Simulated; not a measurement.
# C4H3Cl: inputs that go wrong

Aim: try 3 inputs for C4H3Cl as typed, read how each ends, and find what has to change.

Program: an electronic-structure code, Gaussian basis. Level of theory: the settings change from run to run. These are calculated values, not measurements.

### Step 1. The geometry

An earlier PBE0-D4 in a triple-zeta def2 set relaxation fixed the geometry.

SMILES `C=C1C=C1Cl`, 8 atoms, charge 0, spin multiplicity 1.

Atoms are counted from 1 here; the program's logs count them from 0.

Bond lengths: C1–C2 1.323 Å, C1–H6 1.082 Å, C1–H7 1.082 Å, C2–C3 1.449 Å, C2–C4 1.424 Å, C3–C4 1.311 Å, C3–H8 1.077 Å, C4–Cl5 1.672 Å. Angles: C2–C1–H6 120.9°, C2–C1–H7 120.5°, H6–C1–H7 118.6°, C1–C2–C3 152.4°, C1–C2–C4 153.2°, C3–C2–C4 54.3°, C2–C3–C4 61.9°, C2–C3–H8 148.6°, C4–C3–H8 149.5°, C2–C4–C3 63.8°, C2–C4–Cl5 148.3°, C3–C4–Cl5 147.9°.

### Step 2. Input 1

Contents of in.yaml:

```yaml
crystal:
  periodic: [false, false, false]
  atoms:
    - {symbol: C, position_ang: [0.041345, 1.499761, 0.020843]}
    - {symbol: C, position_ang: [-0.032373, 0.179708, -0.015350]}
    - {symbol: C, position_ang: [-0.753505, -1.061445, -0.210405]}
    - {symbol: C, position_ang: [0.518045, -1.128596, 0.102969]}
    - {symbol: Cl, position_ang: [1.850269, -2.089004, 0.419224]}
    - {symbol: H, position_ang: [-0.827397, 2.110374, -0.185455]}
    - {symbol: H, position_ang: [0.974905, 1.991860, 0.258296]}
    - {symbol: H, position_ang: [-1.679190, -1.559857, -0.445922]}
basis:
  gaussian: {orbitals: def2-SVPD, point_charges: [{charge: 0.50, position_ang: [5.016, 0.888, -0.927]}]}
total_charge: 1
magnetization: {spin_polarized: true, initial_magnetization: 1}
hamiltonian: {xc: {name: M06-2X}}
```

Launch:

```
> dft run in.yaml --threads 2 --pin off --events-out ev --progress --plain --max-ram 4352MiB
```

Standard output:

```text
Error: YAML parse error: error: line 16 column 19: hamiltonian.xc: no functional is named "M06-2X"; the names, which are not case-sensitive, are SVWN5, SPW92, PBE, PBE0, PBEsol, revPBE, revPBE0, RPBE, rPW86-PBE, HSE06, wPBEh, LC-wPBE, HISS, HF, BLYP, B3LYP, B3LYP5, BHLYP, CAM-B3LYP, r2SCAN, r2SCANh, r2SCAN0, r2SCAN50, B97, wB97, wB97X, wB97X-V, B97M-V, wB97M-V, B2PLYP, B2GP-PLYP, PBE0-DH, PBE-QIDH
  --> <input>:16:19
   |
14 | total_charge: 1
15 | magnetization: {spin_polarized: true, initial_magnetization: 1}
16 | hamiltonian: {xc: {name: M06-2X}}
   |                   ^ hamiltonian.xc: no functional is named "M06-2X"; the names, which are not case-sensitive, are SVWN5, SPW92, PBE, PBE0, PBEsol, revPBE, revPBE0, RPBE, rPW86-PBE, HSE06, wPBEh, LC-wPBE, HISS, HF, BLYP, B3LYP, B3LYP5, BHLYP, CAM-B3LYP, r2SCAN, r2SCANh, r2SCAN0, r2SCAN50, B97, wB97, wB97X, wB97X-V, B97M-V, wB97M-V, B2PLYP, B2GP-PLYP, PBE0-DH, PBE-QIDH
```

Run time: 0.05 s. Hardware: 2 threads of Arm Neoverse V1, shared host.

What is wrong: The program refused the input. The method's name isn't one that the program takes here. It also asks for charge 1 and multiplicity 2, another species or state than the molecule above. Cure: name a functional that the program knows, and remove the point charge, and set charge and spin to those of the species named.

### Step 3. Input 2

Contents of in.yaml:

```yaml
crystal:
  periodic: [false, false, false]
  atoms:
    - {symbol: C, position_ang: [0.041345, 1.499761, 0.020843]}
    - {symbol: C, position_ang: [-0.032373, 0.179708, -0.015350]}
    - {symbol: C, position_ang: [-0.753505, -1.061445, -0.210405]}
    - {symbol: C, position_ang: [0.518045, -1.128596, 0.102969]}
    - {symbol: Cl, position_ang: [1.850269, -2.089004, 0.419224]}
    - {symbol: H, position_ang: [-0.827397, 2.110374, -0.185455]}
    - {symbol: H, position_ang: [0.974905, 1.991860, 0.258296]}
    - {symbol: H, position_ang: [-1.679190, -1.559857, -0.445922]}
basis:
  gaussian: {orbitals: def2-SVP}
hamiltonian: {xc: {name: HF}}
correlation: {method: mp2, frozen_orbitals: {C: 0}}
```

The command is unchanged.

Standard output:

```text
Functional definition: HF
  name "HF"
  cite "Fock, Z. Phys. 61, 126 (1930) doi:10.1007/BF01340294"
  parent pbe
  exchange = exact_x
  correlation = 0
Error: "frozen_orbitals" has no count for Cl
```

Wall time 0.05 s (2 threads of Arm Neoverse V1, shared host).

What is wrong: The program refused the input. Frozen orbitals are typed for one element alone, and the program wants a count for each. To mend it, leave frozen_orbitals out, or give every element a count that its core really has.

### Step 4. Input 3

Contents of in.yaml:

```yaml
crystal:
  periodic: [false, false, false]
  atoms:
    - {symbol: C, position_ang: [0.041345, 1.499761, 0.020843]}
    - {symbol: C, position_ang: [-0.032373, 0.179708, -0.015350]}
    - {symbol: C, position_ang: [-0.753505, -1.061445, -0.210405]}
    - {symbol: C, position_ang: [0.518045, -1.128596, 0.102969]}
    - {symbol: Cl, position_ang: [1.850269, -2.089004, 0.419224]}
    - {symbol: H, position_ang: [-0.827397, 2.110374, -0.185455]}
    - {symbol: H, position_ang: [0.974905, 1.991860, 0.258296]}
    - {symbol: H, position_ang: [-1.679190, -1.559857, -0.445922]}
basis:
  gaussian: {orbitals: x2c-TZVPPall}
magnetization: {spin_polarized: true, initial_magnetization: 8}
hamiltonian: {xc: {name: rPW86-PBE}}
accuracy: high
output: {forces: true}
```

Same command.

Standard output:

```text
Functional definition: rPW86-PBE
  name "rPW86-PBE"
  cite "Murray, Lee & Langreth, J. Chem. Theory Comput. 5, 2754 (2009) doi:10.1021/ct900365q"
  cite "Perdew, Burke & Ernzerhof, Phys. Rev. Lett. 77, 3865 (1996) doi:10.1103/PhysRevLett.77.3865"
  parent pbe
  exchange = rpw86_x
  correlation = pbe_c
3443 factors; integrals over basis functions are off by at most 1.3e-8 eV
mean field evaluation 1: about -16711.5982 eV, gradient 8.3e1 eV
mean field evaluation 2: about -15891.5568 eV, gradient 3.6e2 eV
mean field evaluation 4: about -16733.4510 eV, gradient 5.0e1 eV
mean field evaluation 8: about -16752.2877 eV, gradient 1.0e1 eV
mean field evaluation 16: about -16753.0351 eV, gradient 1.8e-1 eV
mean field evaluation 32: about -16752.8271 eV, gradient 5.0e0 eV
mean field evaluation 64: about -16753.0277 eV, gradient 1.1e-4 eV
Error: SIGTERM received: run cancelled behind 68 evaluations of the mean field
```

Wall time 94 s (2 threads of Arm Neoverse V1, shared host).

**Diagnosis.** The run hit its time limit. The spin is set far too high for this molecule. It asks for 8 unpaired electrons; the ground state has 0. Fix: set initial_magnetization back to that of the ground state.

### Step 5. Summary

```csv
input,level,ended,cause,time
1,M06-2X/def2-SVPD,refused,the method's name isn't one that the program takes here,0.05 s
2,MP2/def2-SVP,refused,"frozen orbitals are typed for one element alone, and the program wants a count for each",0.05 s
3,rPW86-PBE/x2c-TZVPPall,timeout,the spin is set far too high for this molecule,94 s
```

2 refused, 1 timeout. A refusal costs next to no computing time.
